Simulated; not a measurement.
**AlH4 (doublet): one geometry, many settings at distance Al1–H4 along a hydrogen transfer = 1.717 Å**

Aim: run AlH4 (doublet) at one geometry under a spread of methods and options, and see what each costs and gives.

Computed with an electronic-structure code, Gaussian basis. Level: the settings change from run to run.

10 further runs of the same task are left out: 1 for a mislabelled method, 7 that didn't finish, 2 set aside as unsound or not needed.

## Step 1: The geometry

The geometry derives from fragments relaxed apart (PBE0/def2-TZVP) and kept rigid, so it is no stationary point. A hydrogen atom is moved between rigid fragments.

5 atoms, charge 0, spin multiplicity 2.

Atoms are counted from 1 here; the program's logs count them from 0.

Bond lengths: Al1–H2 1.586 Å, Al1–H3 1.586 Å, Al1–H4 1.717 Å. Angles: H2–Al1–H3 120.0°, H2–Al1–H4 120.0°, H3–Al1–H4 120.0°.

## Step 2: MRCISD+Q(relaxed)(1,5)/6-31G

in.yaml reads:

```yaml
crystal:
  periodic: [false, false, false]
  atoms:
    - {symbol: Al, position_ang: [-0.089998, 0.000000, 0.000000]}
    - {symbol: H, position_ang: [-0.882922, 1.373384, 0.000000]}
    - {symbol: H, position_ang: [-0.882922, -1.373384, 0.000000]}
    - {symbol: H, position_ang: [1.627002, 0.000000, 0.000000]}
    - {symbol: H, position_ang: [2.548002, 0.000000, 0.000000]}
basis:
  gaussian: {orbitals: 6-31G}
magnetization: {spin_polarized: false, initial_magnetization: 1}
correlation: {method: fic_mrcisd_q_relaxed, electrons: outside_noble_gas, active_space: {window: {electrons: 1, orbitals: 5}, states: [{multiplicity: 2, weights: [0.5, 0.5, 1, 0.5]}], root: 1}}
```

Run with:

```sh
$ dft run in.yaml --threads 1 --pin off --events-out ev --progress --plain --max-ram 2393MiB
```

Output (excerpt; [...] marks lines left out):

```text
Functional definition: HF
  name "HF"
  cite "Fock, Z. Phys. 61, 126 (1930) doi:10.1007/BF01340294"
  parent pbe
[...]
450 factors; integrals over basis functions are off by at most 6.9e-8 eV
[...]
mean field -6641.28842905 eV, -244.0628481407 hartree, gradient 7.8e-6 eV, S^2 0.750000; 2 other end points of the search recorded, 0 dependent functions left out
reference -6641.28842905 eV, -244.0628481407 hartree; 9, 8 occupied and 12, 13 virtual orbitals, 450 factors
state -6641.14266746 eV, -244.0574915012 hartree
state -6640.01144516 eV, -244.0159198484 hartree
state -6636.25769917 eV, -243.8779722274 hartree
state -6635.85669968 eV, -243.8632357679 hartree
contracted CI cycle   1: correlation 0.00000000 eV, 0.0000000000 hartree, residual 9.37e0 eV
contracted CI cycle   2: correlation -1.99881740 eV, -0.0734551847 hartree, residual 1.54e0 eV
contracted CI cycle   3: correlation -2.07424907 eV, -0.0762272474 hartree, residual 4.28e-1 eV
contracted CI cycle   4: correlation -2.07895970 eV, -0.0764003597 hartree, residual 1.22e-1 eV
contracted CI cycle   5: correlation -2.07942198 eV, -0.0764173482 hartree, residual 4.19e-2 eV
contracted CI cycle   6: correlation -2.07947206 eV, -0.0764191888 hartree, residual 1.31e-2 eV
contracted CI cycle   7: correlation -2.07947644 eV, -0.0764193497 hartree, residual 4.15e-3 eV
contracted CI cycle   8: correlation -2.07947683 eV, -0.0764193641 hartree, residual 1.23e-3 eV
[...]
contracted CI cycle  10: correlation -2.14170249 eV, -0.0787061149 hartree, residual 5.05e-3 eV
contracted CI cycle  11: correlation -2.14170319 eV, -0.0787061404 hartree, residual 1.66e-3 eV
contracted CI cycle  12: correlation -2.14170329 eV, -0.0787061441 hartree, residual 6.70e-4 eV
state -6636.25769917 eV, -243.8779722274 hartree; corrected -6638.59227440 eV, -243.9637662848 hartree
contracted CI cycle   1: correlation 0.00000000 eV, 0.0000000000 hartree, residual 9.16e0 eV
contracted CI cycle   2: correlation -2.03168649 eV, -0.0746631015 hartree, residual 1.86e0 eV
contracted CI cycle   3: correlation -2.15148296 eV, -0.0790655403 hartree, residual 5.90e-1 eV
contracted CI cycle   4: correlation -2.16411505 eV, -0.0795297610 hartree, residual 2.50e-1 eV
contracted CI cycle   5: correlation -2.16682236 eV, -0.0796292530 hartree, residual 1.27e-1 eV
contracted CI cycle   6: correlation -2.16749467 eV, -0.0796539599 hartree, residual 6.32e-2 eV
contracted CI cycle   7: correlation -2.16765919 eV, -0.0796600060 hartree, residual 3.34e-2 eV
contracted CI cycle   8: correlation -2.16769858 eV, -0.0796614535 hartree, residual 1.42e-2 eV
contracted CI cycle   9: correlation -2.16770366 eV, -0.0796616403 hartree, residual 4.61e-3 eV
contracted CI cycle  10: correlation -2.16770415 eV, -0.0796616583 hartree, residual 1.19e-3 eV
contracted CI cycle  11: correlation -2.16770419 eV, -0.0796616596 hartree, residual 3.85e-4 eV
state -6635.85669968 eV, -243.8632357679 hartree; corrected -6638.23257621 eV, -243.9505476199 hartree
WARN: 1 active orbitals are nearly empty or full. The corrections depend on them more than the energy does, and are more stable in an active space without them
Total energy: -6642.50125616 eV, -244.1074187147 hartree
```

Run time: 1.5 s. Hardware: 1 thread of Arm Neoverse V1, shared host.

From the report: 3 determinants; active occupations (of the averaged states) 0.40, 0.20, 0.20, 0.20, 0.00. The report marks this result as in doubt.

## Step 3: MP2 on UHF/6-31G

in.yaml reads:

```yaml
crystal:
  periodic: [false, false, false]
  atoms:
    - {symbol: Al, position_ang: [-0.089998, 0.000000, 0.000000]}
    - {symbol: H, position_ang: [-0.882922, 1.373384, 0.000000]}
    - {symbol: H, position_ang: [-0.882922, -1.373384, 0.000000]}
    - {symbol: H, position_ang: [1.627002, 0.000000, 0.000000]}
    - {symbol: H, position_ang: [2.548002, 0.000000, 0.000000]}
basis:
  gaussian: {orbitals: 6-31G}
magnetization: {spin_polarized: true, initial_magnetization: 1}
correlation: {method: mp2, electrons: all}
```

Same command.

Output:

```text
Functional definition: HF
  name "HF"
  cite "Fock, Z. Phys. 61, 126 (1930) doi:10.1007/BF01340294"
  parent pbe
  exchange = exact_x
  correlation = 0
266 factors; integrals over basis functions are off by at most 6.5e-4 eV
mean field evaluation 1: about -6640.8257 eV, gradient 5.9e0 eV
mean field evaluation 2: about -6640.8289 eV, gradient 5.9e0 eV
mean field evaluation 4: about -6641.4284 eV, gradient 9.9e-1 eV
mean field evaluation 8: about -6641.4575 eV, gradient 7.3e-4 eV
mean field evaluation 16: about -6641.3172 eV, gradient 1.3e0 eV
mean field -6641.45752343 eV, -244.0690622445 hartree, gradient 2.8e-6 eV, S^2 0.774115; 2 other end points of the search recorded, 0 dependent functions left out
reference -6641.45752343 eV, -244.0690622445 hartree; 9, 8 occupied and 12, 13 virtual orbitals, 266 factors
second order -1.35518216 eV of doubles, -0.00000000 eV of singles
Total energy: -6642.81270559 eV, -244.1188642704 hartree
```

It took 0.12 s on 1 thread of Arm Neoverse V1, shared host.

From the report: ⟨S²⟩ of the determinant 0.774 (pure doublet: 0.75).

## Step 4: HF/6-31G

Changes to in.yaml since step 3:

```diff
@@ -10,3 +10,5 @@
   gaussian: {orbitals: 6-31G}
-magnetization: {spin_polarized: true, initial_magnetization: 1}
-correlation: {method: mp2, electrons: all}
+magnetization: {spin_polarized: false, initial_magnetization: 1}
+hamiltonian: {xc: hf}
+accuracy: high
+output: {forces: true, orbitals: {seedname: orbitals}}
```

Launched as before.

Output (excerpt; [...] marks lines left out):

```text
Functional definition: HF
  name "HF"
  cite "Fock, Z. Phys. 61, 126 (1930) doi:10.1007/BF01340294"
  parent pbe
[...]
468 factors; integrals over basis functions are off by at most 4.3e-9 eV
[...]
mean field -6641.28842906 eV, -244.0628481411 hartree, gradient 1.7e-8 eV, S^2 0.750000; 0 other end points of the search recorded, 0 dependent functions left out
[...]
reference -6641.28842906 eV, -244.0628481411 hartree; 9, 8 occupied and 12, 13 virtual orbitals, 468 factors
Total energy: -6641.28842906 eV, -244.0628481411 hartree
Atom 0 at    -0.089998     0.000000     0.000000 Å, force    -1.179794    -0.000000     0.000000 eV/Å
Atom 1 at    -0.882922     1.373384     0.000000 Å, force    -0.241405     0.279849    -0.000000 eV/Å
Atom 2 at    -0.882922    -1.373384     0.000000 Å, force    -0.241405    -0.279849    -0.000000 eV/Å
Atom 3 at     1.627002     0.000000     0.000000 Å, force     1.649453    -0.000000    -0.000000 eV/Å
Atom 4 at     2.548002     0.000000     0.000000 Å, force     0.013152    -0.000000    -0.000000 eV/Å
Dipole moment:    -0.006755    -0.000000    -0.000000 e Å
```

It took 0.33 s on 1 thread of Arm Neoverse V1, shared host.

## Step 5: CASCI(7,7)/6-31G

Changes to in.yaml since step 4:

```diff
@@ -11,4 +11,5 @@
 magnetization: {spin_polarized: false, initial_magnetization: 1}
-hamiltonian: {xc: hf}
+correlation: {active_space: {window: {electrons: 7, orbitals: 7}, fixed_orbitals: true}}
 accuracy: high
-output: {forces: true, orbitals: {seedname: orbitals}}
+scf: {lower_state_search: full}
+output: {forces: true}
```

Same command.

Output (excerpt; [...] marks lines left out):

```text
Functional definition: HF
  name "HF"
  cite "Fock, Z. Phys. 61, 126 (1930) doi:10.1007/BF01340294"
  parent pbe
[...]
468 factors; integrals over basis functions are off by at most 4.3e-9 eV
[...]
mean field -6641.28842906 eV, -244.0628481411 hartree, gradient 1.7e-8 eV, S^2 0.750000; 5 other end points of the search recorded, 0 dependent functions left out
reference -6641.28842906 eV, -244.0628481411 hartree; 9, 8 occupied and 12, 13 virtual orbitals, 468 factors
state -6641.39511331 eV, -244.0667687149 hartree
[...]
Total energy: -6641.39511331 eV, -244.0667687149 hartree
Atom 0 at    -0.089998     0.000000     0.000000 Å, force    -1.005789     0.000000     0.000000 eV/Å
Atom 1 at    -0.882922     1.373384     0.000000 Å, force    -0.343085     0.267069    -0.000000 eV/Å
Atom 2 at    -0.882922    -1.373384     0.000000 Å, force    -0.343085    -0.267069    -0.000000 eV/Å
Atom 3 at     1.627002     0.000000     0.000000 Å, force     1.707442    -0.000000    -0.000000 eV/Å
Atom 4 at     2.548002     0.000000     0.000000 Å, force    -0.015483    -0.000000     0.000000 eV/Å
Dipole moment:    -0.063826    -0.000000    -0.000000 e Å
```

Wall time 0.48 s (1 thread of Arm Neoverse V1, shared host).

From the report: 304 determinants; active occupations 2.00, 2.00, 2.00, 1.00, 0.00, 0.00, 0.00.

## Step 6: MRCISD+Q(5,5)/6-31G

Changes to in.yaml since step 5:

```diff
@@ -11,5 +11,4 @@
 magnetization: {spin_polarized: false, initial_magnetization: 1}
-correlation: {active_space: {window: {electrons: 7, orbitals: 7}, fixed_orbitals: true}}
+hamiltonian: {pseudopotentials: {relativity: scalar}}
+correlation: {method: fic_mrcisd_q, electrons: valence, active_space: {window: {electrons: 5, orbitals: 5}}}
 accuracy: high
-scf: {lower_state_search: full}
-output: {forces: true}
```

Launched as before.

Output (excerpt; [...] marks lines left out):

```text
Functional definition: HF
  name "HF"
  cite "Fock, Z. Phys. 61, 126 (1930) doi:10.1007/BF01340294"
  parent pbe
[...]
468 factors; integrals over basis functions are off by at most 3.6e-9 eV
[...]
mean field -6652.07458786 eV, -244.4592321656 hartree, gradient 1.7e-8 eV, S^2 0.750000; 2 other end points of the search recorded, 0 dependent functions left out
reference -6652.07458786 eV, -244.4592321656 hartree; 9, 8 occupied and 12, 13 virtual orbitals, 468 factors
state -6653.08315679 eV, -244.4962963902 hartree
contracted CI cycle   1: correlation 0.00000000 eV, 0.0000000000 hartree, residual 6.47e0 eV
contracted CI cycle   2: correlation -0.94844612 eV, -0.0348547522 hartree, residual 1.50e0 eV
contracted CI cycle   3: correlation -1.00607927 eV, -0.0369727313 hartree, residual 4.87e-1 eV
contracted CI cycle   4: correlation -1.01207040 eV, -0.0371929011 hartree, residual 1.75e-1 eV
[...]
contracted CI cycle   6: correlation -1.23986105 eV, -0.0455640531 hartree, residual 2.04e-2 eV
contracted CI cycle   7: correlation -1.23987184 eV, -0.0455644499 hartree, residual 7.27e-3 eV
contracted CI cycle   8: correlation -1.23987306 eV, -0.0455644945 hartree, residual 2.95e-3 eV
contracted CI cycle   9: correlation -1.23987325 eV, -0.0455645015 hartree, residual 1.07e-3 eV
contracted CI cycle  10: correlation -1.23987327 eV, -0.0455645024 hartree, residual 3.19e-4 eV
contracted CI cycle  11: correlation -1.23987328 eV, -0.0455645025 hartree, residual 1.09e-4 eV
contracted CI cycle  12: correlation -1.23987328 eV, -0.0455645025 hartree, residual 3.39e-5 eV
contracted CI cycle  13: correlation -1.23987328 eV, -0.0455645025 hartree, residual 1.10e-5 eV
state -6652.83588004 eV, -244.4872091373 hartree; corrected -6654.12402110 eV, -244.5345474481 hartree
state -6653.08315679 eV, -244.4962963902 hartree; corrected -6654.12834669 eV, -244.5347064106 hartree
Total energy: -6654.12834669 eV, -244.5347064106 hartree
Relativity: scalar
```

Run time: 1 s. Hardware: 1 thread of Arm Neoverse V1, shared host.

From the report: 100 determinants; active occupations 1.98, 1.97, 1.00, 0.03, 0.02.

## Step 7: CASCI(1,7)/6-31G

Changes to in.yaml since step 6:

```diff
@@ -9,6 +9,6 @@
 basis:
-  gaussian: {orbitals: 6-31G}
+  gaussian: {orbitals: 6-31G, fitting: {mean_field: def2-universal-jkfit}}
 magnetization: {spin_polarized: false, initial_magnetization: 1}
-hamiltonian: {pseudopotentials: {relativity: scalar}}
-correlation: {method: fic_mrcisd_q, electrons: valence, active_space: {window: {electrons: 5, orbitals: 5}}}
+correlation: {active_space: {window: {electrons: 1, orbitals: 7}, fixed_orbitals: true}}
 accuracy: high
+output: {forces: true}
```

Launched as before.

Output (excerpt; [...] marks lines left out):

```text
Functional definition: HF
  name "HF"
  cite "Fock, Z. Phys. 61, 126 (1930) doi:10.1007/BF01340294"
  parent pbe
[...]
200 factors; integrals over basis functions are off by at most 9.8e-2 eV
[...]
mean field -6641.28841694 eV, -244.0628476956 hartree, gradient 1.4e-8 eV, S^2 0.750000; 2 other end points of the search recorded, 0 dependent functions left out
reference -6641.28841694 eV, -244.0628476956 hartree; 9, 8 occupied and 12, 13 virtual orbitals, 200 factors
state -6641.28841694 eV, -244.0628476956 hartree
[...]
Total energy: -6641.28841694 eV, -244.0628476956 hartree
Atom 0 at    -0.089998     0.000000     0.000000 Å, force    -1.179375    -0.000000     0.000000 eV/Å
Atom 1 at    -0.882922     1.373384     0.000000 Å, force    -0.241821     0.280380    -0.000000 eV/Å
Atom 2 at    -0.882922    -1.373384     0.000000 Å, force    -0.241821    -0.280380    -0.000000 eV/Å
Atom 3 at     1.627002     0.000000     0.000000 Å, force     1.650737    -0.000000    -0.000000 eV/Å
Atom 4 at     2.548002     0.000000     0.000000 Å, force     0.012279    -0.000000    -0.000000 eV/Å
Dipole moment:    -0.006700    -0.000000    -0.000000 e Å
```

Run time: 0.15 s. Hardware: 1 thread of Arm Neoverse V1, shared host.

From the report: 4 determinants; active occupations 1.00, 0.00, 0.00, 0.00, 0.00, 0.00, 0.00. With so small a space the active step adds no correlation: the energy is the mean field's.

## Step 8: MRCISD+Q(1,7)/6-31G

Changes to in.yaml since step 7:

```diff
@@ -9,6 +9,4 @@
 basis:
-  gaussian: {orbitals: 6-31G, fitting: {mean_field: def2-universal-jkfit}}
+  gaussian: {orbitals: 6-31G}
 magnetization: {spin_polarized: false, initial_magnetization: 1}
-correlation: {active_space: {window: {electrons: 1, orbitals: 7}, fixed_orbitals: true}}
-accuracy: high
-output: {forces: true}
+correlation: {method: fic_mrcisd_q, electrons: valence, active_space: {window: {electrons: 1, orbitals: 7}}}
```

Launched as before.

Output (excerpt; [...] marks lines left out):

```text
Functional definition: HF
  name "HF"
  cite "Fock, Z. Phys. 61, 126 (1930) doi:10.1007/BF01340294"
  parent pbe
[...]
266 factors; integrals over basis functions are off by at most 6.5e-4 eV
[...]
mean field -6641.28833589 eV, -244.0628447171 hartree, gradient 7.6e-6 eV, S^2 0.750000; 2 other end points of the search recorded, 0 dependent functions left out
reference -6641.28833589 eV, -244.0628447171 hartree; 9, 8 occupied and 12, 13 virtual orbitals, 266 factors
state -6641.28833589 eV, -244.0628447171 hartree
contracted CI cycle   1: correlation 0.00000000 eV, 0.0000000000 hartree, residual 9.14e0 eV
contracted CI cycle   2: correlation -1.86768736 eV, -0.0686362444 hartree, residual 1.49e0 eV
contracted CI cycle   3: correlation -1.93698422 eV, -0.0711828570 hartree, residual 3.75e-1 eV
contracted CI cycle   4: correlation -1.94037278 eV, -0.0713073845 hartree, residual 1.08e-1 eV
contracted CI cycle   5: correlation -1.94068171 eV, -0.0713187374 hartree, residual 3.73e-2 eV
contracted CI cycle   6: correlation -1.94072084 eV, -0.0713201754 hartree, residual 1.19e-2 eV
contracted CI cycle   7: correlation -1.94072425 eV, -0.0713203006 hartree, residual 3.88e-3 eV
contracted CI cycle   8: correlation -1.94072458 eV, -0.0713203127 hartree, residual 1.17e-3 eV
state -6641.28833589 eV, -244.0628447171 hartree; corrected -6643.34076279 eV, -244.1382700145 hartree
WARN: 6 active orbitals are nearly empty or full. The corrections depend on them more than the energy does, and are more stable in an active space without them
Total energy: -6643.34076279 eV, -244.1382700145 hartree
```

It took 1.1 s on 1 thread of Arm Neoverse V1, shared host.

From the report: 4 determinants; active occupations 1.00, 0.00, 0.00, 0.00, 0.00, 0.00, 0.00. The report marks this result as in doubt.

## Step 9: CCSDT(Q) on ROHF/6-31G

Changes to in.yaml since step 8:

```diff
@@ -11,2 +11,3 @@
 magnetization: {spin_polarized: false, initial_magnetization: 1}
-correlation: {method: fic_mrcisd_q, electrons: valence, active_space: {window: {electrons: 1, orbitals: 7}}}
+correlation: {method: ccsdt_q, electrons: outside_noble_gas}
+accuracy: high
```

Launched as before.

Output (excerpt; [...] marks lines left out):

```text
Functional definition: HF
  name "HF"
  cite "Fock, Z. Phys. 61, 126 (1930) doi:10.1007/BF01340294"
  parent pbe
[...]
468 factors; integrals over basis functions are off by at most 4.3e-9 eV
[...]
mean field -6641.28842906 eV, -244.0628481411 hartree, gradient 1.7e-8 eV, S^2 0.750000; 2 other end points of the search recorded, 0 dependent functions left out
[...]
determinant -6641.28842906 eV, -244.0628481411 hartree, with singles and doubles -6643.30489488 eV, -244.1369518932 hartree
determinant -6640.13064511 eV, -244.0203003654 hartree, with singles and doubles -6642.42078891 eV, -244.1044615978 hartree
5 core orbitals not correlated: weight in the atoms' cores, before any rotation towards them, 1.000 or more for the frozen orbitals, at most 0.000 for the correlated occupied ones
reference -6641.28842906 eV, -244.0628481411 hartree; 4, 3 occupied and 12, 13 virtual orbitals, 468 factors
second order -1.33893918 eV of doubles, -0.08390629 eV of singles
cycle   1  -1.80811336 eV  change   -3.8e-1 eV  update   5.6e-2
[...]
cycle  22  -2.05097575 eV  change   3.5e-10 eV  update  7.4e-10
perturbative correction -0.00082179 eV, -0.0000302000 hartree
Total energy: -6643.34022660 eV, -244.1382503098 hartree
```

It took 2.8 s on 1 thread of Arm Neoverse V1, shared host.

From the report: correlation -2.0518 eV; T1 0.024; largest double amplitude 0.05.

## Step 10: All runs side by side

Where basis and cores are those of an earlier FCI/6-31G run (-6643.3406 eV), and the state is the same kind, the miss against it is given. † marks a result that the program doubts.

```
                                                        level         correlated  functions  energy (eV)  from FCI (meV)    time
MRCISD+Q(relaxed)(1,5)/6-31G (excited root 1 of an average) †  outside noble gas         21   -6642.5013                   1.5 s
                                             MP2 on UHF/6-31G                all         21   -6642.8127                  0.12 s
                                                     HF/6-31G                            21   -6641.2884          2052.2  0.33 s
                                             CASCI(7,7)/6-31G                            21   -6641.3951          1945.5  0.48 s
                         MRCISD+Q(5,5)/6-31G (relativity set)            valence         21   -6654.1283                     1 s
                                             CASCI(1,7)/6-31G                            21   -6641.2884          2052.2  0.15 s
                                        MRCISD+Q(1,7)/6-31G †            valence         21   -6643.3408                   1.1 s
                                       CCSDT(Q) on ROHF/6-31G  outside noble gas         21   -6643.3402             0.4   2.8 s
```

## Step 11: Results

| quantity | value |
| --- | --- |
| runs | 8 |
| quickest | MP2 on UHF/6-31G, 0.12 s |
| slowest | CCSDT(Q) on ROHF/6-31G, 2.8 s |

In words: Total energies in different bases, with other cores or another treatment of relativity can't be set against each other. CCSDT(Q) on ROHF/6-31G took 23 times as long as MP2 on UHF/6-31G; the jobs differ in more than the method. Hartree-Fock, CASSCF and CASCI lack dynamic correlation by design.
